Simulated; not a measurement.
# PH2O4−: one molecule under many settings

How do the results and run time of PH2O4− respond when the settings are drawn wide?

Computed with an electronic-structure code, Gaussian basis. Level: the settings change from run to run.

## 1. The molecule

The structure was relaxed beforehand with PBE0-D4 in a triple-zeta def2 set.

SMILES `O=P([O-])(O)O`, 7 atoms, charge -1, spin multiplicity 1.

Atoms are counted from 1 here; the program's logs count them from 0.

Bond lengths: O1–P2 1.486 Å, P2–O3 1.486 Å, P2–O4 1.648 Å, P2–O5 1.648 Å, O4–H6 0.961 Å, O5–H7 0.961 Å. Angles: O1–P2–O3 125.3°, O1–P2–O4 107.4°, O1–P2–O5 106.4°, O3–P2–O4 106.4°, O3–P2–O5 107.4°, O4–P2–O5 101.4°, P2–O4–H6 105.2°, P2–O5–H7 105.2°.

## 2. r2SCANh/def2-SVPD

This run has D4 dispersion, high accuracy.

in.yaml reads:

```yaml
crystal:
  periodic: [false, false, false]
  atoms:
    - {symbol: O, position_ang: [0.345975, -1.629065, 0.428378]}
    - {symbol: P, position_ang: [-0.184046, -0.355474, -0.124756]}
    - {symbol: O, position_ang: [-1.313210, -0.239257, -1.084126]}
    - {symbol: O, position_ang: [-0.554255, 0.619260, 1.151289]}
    - {symbol: O, position_ang: [1.102304, 0.439358, -0.779742]}
    - {symbol: H, position_ang: [-1.274830, 1.174933, 0.842305]}
    - {symbol: H, position_ang: [1.878051, -0.009745, -0.433337]}
basis:
  gaussian: {orbitals: def2-SVPD}
total_charge: -1
hamiltonian: {xc: {name: r2SCANh}, dispersion: d4}
accuracy: high
```

The run is started by

```bash
> dft run in.yaml --threads 2 --pin off --events-out ev --progress --plain --max-ram 32768MiB --backend cpu
```

The program printed:

```text
Functional definition: r2SCANh
  name "r2SCANh"
  cite "Bursch, Neugebauer, Ehlert & Grimme, J. Chem. Phys. 156, 134105 (2022) doi:10.1063/5.0086040"
  cite "Furness, Kaplan, Ning, Perdew & Sun, J. Phys. Chem. Lett. 11, 8208 (2020) doi:10.1021/acs.jpclett.0c02405"
  cite "Furness, Kaplan, Ning, Perdew & Sun, J. Phys. Chem. Lett. 11, 9248 (2020) doi:10.1021/acs.jpclett.0c03077"
  parent r2scan
  parameter a = 0.1
  parameter k0 = 0.174
  parameter k1 = 0.065
  parameter a1 = 4.9479
  exchange = (1 - a)*r2scan_x(k0 = k0, k1 = k1, a1 = a1) + a*exact_x
  correlation = r2scan_c
2580 factors; integrals over basis functions are off by at most 3.7e-9 eV
mean field evaluation 1: about -17492.5077 eV, gradient 6.7e1 eV
mean field evaluation 2: about -17477.2215 eV, gradient 1.1e2 eV
mean field evaluation 4: about -17500.2671 eV, gradient 4.1e0 eV
mean field evaluation 8: about -17500.4068 eV, gradient 1.9e-1 eV
mean field evaluation 16: about -17500.4069 eV, gradient 8.2e-6 eV
mean field -17500.40691367 eV, -643.1280918754 hartree, gradient 7.4e-8 eV, S^2 0.000000; 0 other end points of the search recorded, 0 dependent functions left out
reference -17500.40691441 eV, -643.1280919029 hartree; 25, 25 occupied and 107, 107 virtual orbitals, 2580 factors
Total energy: -17500.44793285 eV, -643.1295993027 hartree
```

It took 12 s on 2 threads of AMD EPYC 7R13, shared host; peak memory 0.63 GiB.

## 3. wPBEh/cc-pVTZ

This run has charge -2, multiplicity 2, high accuracy.

Changes to in.yaml since step 2:

```diff
@@ -11,5 +11,6 @@
 basis:
-  gaussian: {orbitals: def2-SVPD}
-total_charge: -1
-hamiltonian: {xc: {name: r2SCANh}, dispersion: d4}
+  gaussian: {orbitals: cc-pVTZ}
+total_charge: -2
+magnetization: {spin_polarized: true, initial_magnetization: 1}
+hamiltonian: {xc: {name: wPBEh}}
 accuracy: high
```

Launched as before.

The program printed:

```text
Functional definition: wPBEh
  name "wPBEh"
  cite "Heyd, Scuseria & Ernzerhof, J. Chem. Phys. 118, 8207 (2003) doi:10.1063/1.1564060"
  cite "Krukau, Vydrov, Izmaylov & Scuseria, J. Chem. Phys. 125, 224106 (2006) doi:10.1063/1.2404663"
  cite "Heyd & Scuseria, J. Chem. Phys. 120, 7274 (2004) doi:10.1063/1.1668634"
  cite "Ernzerhof & Perdew, J. Chem. Phys. 109, 3313 (1998) doi:10.1063/1.476928"
  cite "Perdew, Burke & Ernzerhof, Phys. Rev. Lett. 77, 3865 (1996) doi:10.1103/PhysRevLett.77.3865"
  parent pbe
  parameter a = 0.25
  parameter omega = 0.11/bohr
  exchange = wpbe_x - a*pbe_x_sr(omega) + a*exact_x_sr(omega)
  correlation = pbe_c
3179 factors; integrals over basis functions are off by at most 5.9e-9 eV
84 factors; integrals over basis functions are off by at most 1.9e-9 eV
mean field evaluation 1: about -17496.1386 eV, gradient 3.3e1 eV
mean field evaluation 2: about -17490.8535 eV, gradient 5.3e1 eV
mean field evaluation 4: about -17500.0339 eV, gradient 1.8e0 eV
mean field evaluation 8: about -17500.1636 eV, gradient 2.2e-1 eV
mean field evaluation 16: about -17500.1640 eV, gradient 5.8e-4 eV
mean field evaluation 32: about -17499.5130 eV, gradient 7.3e-3 eV
mean field -17500.16395330 eV, -643.1191632467 hartree, gradient 9.2e-8 eV, S^2 0.751037; 1 other end points of the search recorded, 0 dependent functions left out
reference -17500.16395661 eV, -643.1191633681 hartree; 26, 25 occupied and 156, 157 virtual orbitals, 3179 factors
Total energy: -17500.16395661 eV, -643.1191633681 hartree
```

It took 46 s on 2 threads of AMD EPYC 7R13, shared host; peak memory 1.2 GiB.

⟨S²⟩ 0.751.

## 4. rPW86-PBE/cc-pVTZ-DK

Options: unrestricted orbitals, atoms shaken by 0.15 Å, the search for lower states set to off.

in.yaml reads:

```yaml
crystal:
  periodic: [false, false, false]
  atoms:
    - {symbol: O, position_ang: [0.358530, -1.756744, 0.156818]}
    - {symbol: P, position_ang: [-0.406322, -0.415934, -0.135622]}
    - {symbol: O, position_ang: [-1.160566, -0.451762, -1.145842]}
    - {symbol: O, position_ang: [-0.327902, 0.433928, 0.993987]}
    - {symbol: O, position_ang: [1.173922, 0.519049, -1.073145]}
    - {symbol: H, position_ang: [-1.263474, 0.923681, 0.819889]}
    - {symbol: H, position_ang: [1.684993, 0.236358, -0.141336]}
basis:
  gaussian: {orbitals: cc-pVTZ-DK}
total_charge: -1
magnetization: {spin_polarized: true, initial_magnetization: 0}
hamiltonian: {xc: {name: rPW86-PBE}}
scf: {lower_state_search: off}
output: {forces: true}
```

The command is unchanged.

The program printed:

```text
Functional definition: rPW86-PBE
  name "rPW86-PBE"
  cite "Murray, Lee & Langreth, J. Chem. Theory Comput. 5, 2754 (2009) doi:10.1021/ct900365q"
  cite "Perdew, Burke & Ernzerhof, Phys. Rev. Lett. 77, 3865 (1996) doi:10.1103/PhysRevLett.77.3865"
  parent pbe
  exchange = rpw86_x
  correlation = pbe_c
these checks for a lower state are left out or cut short: stability, starts, cluster_reference, orbital_swaps, neighbouring_geometries, increment
1058 factors; their error is unknown
mean field evaluation 1: about -17551.2697 eV, gradient 6.1e1 eV
mean field evaluation 2: about -17434.5456 eV, gradient 1.6e2 eV
mean field evaluation 4: about -17562.8830 eV, gradient 8.4e0 eV
mean field evaluation 8: about -17563.2458 eV, gradient 2.7e-1 eV
mean field evaluation 16: about -17563.2101 eV, gradient 5.2e-4 eV
mean field -17563.21005000 eV, -645.4360645663 hartree, gradient 8.6e-6 eV, S^2 0.000000; 0 other end points of the search recorded, 0 dependent functions left out
the calculation of the forces begins
reference -17563.21013104 eV, -645.4360675442 hartree; 25, 25 occupied and 157, 157 virtual orbitals, 1058 factors
Total energy: -17563.21013104 eV, -645.4360675442 hartree
Relativity: scalar
Atom 0 at     0.358530    -1.756744     0.156818 Å, force    -1.219172     1.347925     1.262977 eV/Å
Atom 1 at    -0.406322    -0.415934    -0.135622 Å, force    23.361208   -10.771410     8.475993 eV/Å
Atom 2 at    -1.160566    -0.451762    -1.145842 Å, force   -19.578592     0.875382   -21.157963 eV/Å
Atom 3 at    -0.327902     0.433928     0.993987 Å, force    -4.384656     8.827215     9.127318 eV/Å
Atom 4 at     1.173922     0.519049    -1.073145 Å, force     0.546204    -1.252791     4.504928 eV/Å
Atom 5 at    -1.263474     0.923681     0.819889 Å, force     2.262491    -0.131500     1.358569 eV/Å
Atom 6 at     1.684993     0.236358    -0.141336 Å, force    -0.987484     1.105178    -3.571822 eV/Å
Dipole moment:    -0.749394     0.612925     0.713305 e Å
Checks for a lower state left out: stability, starts, cluster_reference, orbital_swaps, neighbouring_geometries, increment
```

Wall time 7 s (2 threads of AMD EPYC 7R13, shared host).

Largest force 28.840 eV/Å, ⟨S²⟩ 0.000.

## 5. PBE-QIDH/aug-pcseg-2

Set apart from the defaults: charge 0, multiplicity 2, coordinates scaled by 1.25, finite nuclei.

in.yaml reads:

```yaml
crystal:
  periodic: [false, false, false]
  atoms:
    - {symbol: O, position_ang: [0.432469, -2.036331, 0.535472]}
    - {symbol: P, position_ang: [-0.230058, -0.444342, -0.155946]}
    - {symbol: O, position_ang: [-1.641512, -0.299072, -1.355158]}
    - {symbol: O, position_ang: [-0.692818, 0.774074, 1.439111]}
    - {symbol: O, position_ang: [1.377881, 0.549197, -0.974678]}
    - {symbol: H, position_ang: [-1.593537, 1.468666, 1.052881]}
    - {symbol: H, position_ang: [2.347563, -0.012181, -0.541671]}
basis:
  gaussian: {orbitals: aug-pcseg-2, nuclear_model: gaussian}
magnetization: {spin_polarized: true, initial_magnetization: 1}
hamiltonian: {xc: {name: PBE-QIDH}}
```

The run is started by

```bash
> dft run in.yaml --threads 2 --pin off --events-out ev --progress --plain --max-ram 32768MiB --backend cuda --devices 0, --max-vram 18GiB
```

The program printed:

```text
Functional definition: PBE-QIDH
  name "PBE-QIDH"
  cite "Brémond, Sancho-García, Pérez-Jiménez & Adamo, J. Chem. Phys. 141, 031101 (2014) doi:10.1063/1.4890314"
  cite "Perdew, Burke & Ernzerhof, Phys. Rev. Lett. 77, 3865 (1996) doi:10.1103/PhysRevLett.77.3865"
  parameter a = 3^(-1/3)
  parameter c = 1/3
  exchange = (1 - a)*pbe_x + a*exact_x
  correlation = (1 - c)*pbe_c + c*(mp2_os + mp2_ss)
1804 factors; integrals over basis functions are off by at most 5.7e-4 eV
mean field evaluation 1: about -17467.2841 eV, gradient 4.6e1 eV
mean field evaluation 2: about -17467.3623 eV, gradient 4.6e1 eV
mean field evaluation 4: about -17476.4690 eV, gradient 4.2e0 eV
mean field evaluation 8: about -17477.0377 eV, gradient 1.3e0 eV
mean field evaluation 16: about -17477.1228 eV, gradient 1.1e-1 eV
mean field evaluation 32: about -17477.1821 eV, gradient 1.3e-1 eV
mean field evaluation 64: about -17477.2263 eV, gradient 2.8e-1 eV
mean field evaluation 96: about -17477.2265 eV, gradient 6.3e-2 eV
mean field -17477.22678367 eV, -642.2762378103 hartree, gradient 3.0e-6 eV, S^2 1.088139; 6 other end points of the search recorded, 0 dependent functions left out
9 core orbitals not correlated: weight in the atoms' cores, before any rotation towards them, 1.000 or more for the frozen orbitals, at most 0.000 for the correlated occupied ones
reference -17477.22680919 eV, -642.2762387479 hartree; 16, 15 occupied and 255, 256 virtual orbitals, 1804 factors
second order -34.77551191 eV of doubles, -0.00000000 eV of singles
Total energy: -17488.81864649 eV, -642.7022309116 hartree
```

Run time: 27 s. Hardware: 1 × H100 (card shared with other runs) with 2 threads of AMD EPYC 7R13, shared host; peak host memory 1.4 GiB.

⟨S²⟩ 1.088. The spin excess of 0.34 shows a contaminated determinant.

## 6. B2PLYP/def2-mTZVPP

Set apart from the defaults: atoms shaken by 0.08 Å.

in.yaml reads:

```yaml
crystal:
  periodic: [false, false, false]
  atoms:
    - {symbol: O, position_ang: [0.303218, -1.601597, 0.476535]}
    - {symbol: P, position_ang: [-0.199903, -0.332398, -0.185057]}
    - {symbol: O, position_ang: [-1.257261, -0.318226, -1.093682]}
    - {symbol: O, position_ang: [-0.408306, 0.745222, 1.193411]}
    - {symbol: O, position_ang: [1.128265, 0.470975, -0.709909]}
    - {symbol: H, position_ang: [-1.265997, 1.295409, 0.691343]}
    - {symbol: H, position_ang: [1.836209, -0.135094, -0.327838]}
basis:
  gaussian: {orbitals: def2-mTZVPP}
total_charge: -1
hamiltonian: {xc: {name: B2PLYP}}
```

The run is started by

```bash
> dft run in.yaml --threads 2 --pin off --events-out ev --progress --plain --max-ram 32768MiB --backend cpu
```

The program printed:

```text
Functional definition: B2PLYP
  name "B2PLYP"
  cite "Grimme, J. Chem. Phys. 124, 034108 (2006) doi:10.1063/1.2148954"
  cite "Becke, Phys. Rev. A 38, 3098 (1988) doi:10.1103/PhysRevA.38.3098"
  cite "Lee, Yang & Parr, Phys. Rev. B 37, 785 (1988) doi:10.1103/PhysRevB.37.785"
  parameter a = 0.53
  parameter c = 0.27
  exchange = (1 - a)*b88_x + a*exact_x
  correlation = (1 - c)*lyp_c + c*(mp2_os + mp2_ss)
1211 factors; integrals over basis functions are off by at most 9.1e-4 eV
mean field evaluation 1: about -17492.4365 eV, gradient 5.9e1 eV
mean field evaluation 2: about -17492.4347 eV, gradient 5.9e1 eV
mean field evaluation 4: about -17498.0774 eV, gradient 5.7e0 eV
mean field evaluation 8: about -17498.1306 eV, gradient 3.7e-1 eV
mean field evaluation 16: about -17498.1309 eV, gradient 5.7e-5 eV
mean field -17498.13092294 eV, -643.0444507591 hartree, gradient 2.2e-6 eV, S^2 0.000000; 0 other end points of the search recorded, 0 dependent functions left out
9 core orbitals not correlated: weight in the atoms' cores, before any rotation towards them, 1.000 or more for the frozen orbitals, at most 0.000 for the correlated occupied ones
reference -17498.13105018 eV, -643.0444554349 hartree; 16, 16 occupied and 108, 108 virtual orbitals, 1211 factors
second order -32.85539946 eV of doubles, -0.00000000 eV of singles
Total energy: -17507.00200804 eV, -643.3704571231 hartree
```

Run time: 3.8 s. Hardware: 2 threads of AMD EPYC 7R13, shared host.

## 7. B97/x2c-TZVPPall

Set apart from the defaults: unrestricted orbitals, atoms shaken by 0.08 Å, finite nuclei.

in.yaml reads:

```yaml
crystal:
  periodic: [false, false, false]
  atoms:
    - {symbol: O, position_ang: [0.471812, -1.647703, 0.631523]}
    - {symbol: P, position_ang: [-0.274531, -0.232968, -0.043859]}
    - {symbol: O, position_ang: [-1.449245, -0.353893, -1.103345]}
    - {symbol: O, position_ang: [-0.533215, 0.558815, 1.160583]}
    - {symbol: O, position_ang: [1.097546, 0.504038, -0.571882]}
    - {symbol: H, position_ang: [-1.315316, 1.196136, 0.867578]}
    - {symbol: H, position_ang: [1.792334, -0.029472, -0.259558]}
basis:
  gaussian: {orbitals: x2c-TZVPPall, nuclear_model: gaussian}
total_charge: -1
magnetization: {spin_polarized: true, initial_magnetization: 0}
hamiltonian: {xc: {name: B97}}
```

Launched as before.

The program printed:

```text
Functional definition: B97
  name "B97"
  cite "Becke, J. Chem. Phys. 107, 8554 (1997) doi:10.1063/1.475007"
  parameter cx = 0.1943
  parameter cx0 = 0.8094
  parameter cx1 = 0.5073
  parameter cx2 = 0.7481
  parameter css0 = 0.1737
  parameter css1 = 2.3487
  parameter css2 = -2.4868
  parameter cos0 = 0.9454
  parameter cos1 = 0.7471
  parameter cos2 = -4.5961
  exchange = spin_sum(e_x_unif_s*poly(b97_u_x, cx0, cx1, cx2)) + cx*exact_x
  correlation = spin_sum(e_c_pw_same_spin*poly(b97_u_same, css0, css1, css2))
      + integral(e_c_pw_opposite_spin*poly(b97_u_opposite, cos0, cos1, cos2))
1021 factors; their error is unknown
mean field evaluation 1: about -17532.0340 eV, gradient 5.0e1 eV
mean field evaluation 2: about -17482.2000 eV, gradient 1.2e2 eV
mean field evaluation 4: about -17540.2208 eV, gradient 6.2e0 eV
mean field evaluation 8: about -17540.3525 eV, gradient 7.9e-2 eV
mean field evaluation 16: about -17540.3882 eV, gradient 1.0e-4 eV
mean field -17540.38821354 eV, -644.5973775456 hartree, gradient 2.8e-5 eV, S^2 0.000000; 0 other end points of the search recorded, 0 dependent functions left out
reference -17540.38823153 eV, -644.5973782067 hartree; 25, 25 occupied and 169, 169 virtual orbitals, 1021 factors
Total energy: -17540.38823153 eV, -644.5973782067 hartree
Relativity: scalar
```

Run time: 10 s. Hardware: 2 threads of AMD EPYC 7R13, shared host; peak memory 0.61 GiB.

⟨S²⟩ 0.000.

## 8. LC-wPBE/6-31G

This run has coordinates scaled by 1.25, high accuracy.

in.yaml reads:

```yaml
crystal:
  periodic: [false, false, false]
  atoms:
    - {symbol: O, position_ang: [0.432469, -2.036331, 0.535472]}
    - {symbol: P, position_ang: [-0.230058, -0.444342, -0.155946]}
    - {symbol: O, position_ang: [-1.641512, -0.299072, -1.355158]}
    - {symbol: O, position_ang: [-0.692818, 0.774074, 1.439111]}
    - {symbol: O, position_ang: [1.377881, 0.549197, -0.974678]}
    - {symbol: H, position_ang: [-1.593537, 1.468666, 1.052881]}
    - {symbol: H, position_ang: [2.347563, -0.012181, -0.541671]}
basis:
  gaussian: {orbitals: 6-31G}
total_charge: -1
hamiltonian: {xc: {name: LC-wPBE}}
accuracy: high
```

Launched as before.

The program printed:

```text
Functional definition: LC-wPBE
  name "LC-wPBE"
  cite "Vydrov & Scuseria, J. Chem. Phys. 125, 234109 (2006) doi:10.1063/1.2409292"
  cite "Heyd & Scuseria, J. Chem. Phys. 120, 7274 (2004) doi:10.1063/1.1668634"
  cite "Ernzerhof & Perdew, J. Chem. Phys. 109, 3313 (1998) doi:10.1063/1.476928"
  cite "Perdew, Burke & Ernzerhof, Phys. Rev. Lett. 77, 3865 (1996) doi:10.1103/PhysRevLett.77.3865"
  parent pbe
  parameter omega = 0.4/bohr
  exchange = pbe_x_sr(omega) + exact_x_lr(omega)
  correlation = pbe_c
1129 factors; integrals over basis functions are off by at most 4.1e-9 eV
431 factors; integrals over basis functions are off by at most 2.4e-9 eV
mean field evaluation 1: about -17484.2276 eV, gradient 5.9e1 eV
mean field evaluation 2: about -17474.8129 eV, gradient 9.4e1 eV
mean field evaluation 4: about -17493.2103 eV, gradient 4.6e0 eV
mean field evaluation 8: about -17493.2410 eV, gradient 1.7e-1 eV
mean field evaluation 16: about -17493.2414 eV, gradient 4.3e-4 eV
mean field evaluation 32: about -17493.2414 eV, gradient 2.7e-8 eV
mean field -17493.24144593 eV, -642.8647657931 hartree, gradient 2.7e-8 eV, S^2 0.000000; 0 other end points of the search recorded, 0 dependent functions left out
reference -17493.24144593 eV, -642.8647657931 hartree; 25, 25 occupied and 28, 28 virtual orbitals, 1129 factors
Total energy: -17493.24144593 eV, -642.8647657931 hartree
```

Wall time 2.6 s (2 threads of AMD EPYC 7R13, shared host).

[end of part 1 of 2]
